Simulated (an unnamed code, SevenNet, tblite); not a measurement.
# Ladder of methods for the lattice parameter c of chalcopyrite ZnSiP2

Reference value: 10.450 Å (measured, 293 K, no zero-point or thermal correction; as tabulated in Martinez et al. (2015), arXiv:1506.05371).

```csv
level (code),value (Å)
IPEA1-xTB (tblite),10.491
SevenNet-l3i5,10.553
LDA (unnamed code),[?]
PBE (unnamed code),10.540
PBE-D4 (unnamed code),[?]
r²SCAN (unnamed code),10.468
HSE06 (unnamed code),10.466
```

### Question
Complete the blanks.

### Answer

- LDA (unnamed code), value (Å): 10.380
- PBE-D4 (unnamed code), value (Å): 10.422

Differences against the reference: IPEA1-xTB +0.39 %, SevenNet-l3i5 +0.99 %, LDA -0.67 %, PBE +0.86 %, PBE-D4 -0.27 %, r²SCAN +0.17 %, HSE06 +0.15 %.

Leaving aside IPEA1-xTB (doubt noted below): The reference is not for a static lattice or low temperature, so close values are not ranked against it.

The measured value isn't corrected to a static lattice, so vibrations enter the comparison.  IPEA1-xTB: this parameter set was refitted to ionisation energies, not structures. IPEA1-xTB: the run uses a supercell at the zone centre in place of a k mesh. Cutoffs and k meshes differ between the levels. The unnamed code's density-functional and Hartree–Fock values are scalar-relativistic unless marked +SOC, with PAW data made under PBE.

Machine-learned potentials (SevenNet-l3i5) are trained on DFT data: a solid inside that data is no test of them.

Differences are worked out from the printed values.
